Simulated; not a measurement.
In plane-wave PAW PBEsol, Rh in the fcc (Cu type) structure (Fm-3m) relaxes to a = 3.780 Å. Rh has 12 nearest neighbours from 2.67 Å (cuboctahedral).

Electronic character: metallic (no gap).

The bulk modulus is 295 GPa. The relaxed-ion elastic constants in GPa are C11 = 468, C12 = 209, C44 = 210. The elastic constants imply a Debye temperature near 513 K.

Measured, for comparison: a (Å) 3.794 [static lattice; 0 K; as given in Daniel Mejia-Rodriguez, S. B. Trickey, Physical review. B. (2018), arXiv:1807.09216] against 3.780; B₀ (GPa) 271 [static lattice; 0 K; as given in H. Levämäki, M. P. J. Punkkinen, K. Kokko et al., Physical Review B (2014), arXiv:1402.3671] against 295; C11 (GPa) 413 [temperature not stated; as given in Michael J. Mehl, Dimitrios A. Papaconstantopoulos, Physical review. B, Condensed matter (1996), arXiv:mtrl-th/9602003] against 468. The calculation is for a static lattice.

Symmetry was held in the PBEsol relaxation. The run is not spin-polarised. As this level gives no gap, shear constants depend on the k-mesh and smearing (Fermi–Dirac, 0.1 eV here). On the denser mesh and wider smearing of the elastic run this cell carries a stress of 0.4 GPa. Scalar-relativistic: spin–orbit coupling is off unless named, which matters more the heavier the elements.

Potentials: the later of the program's two PAW sets.
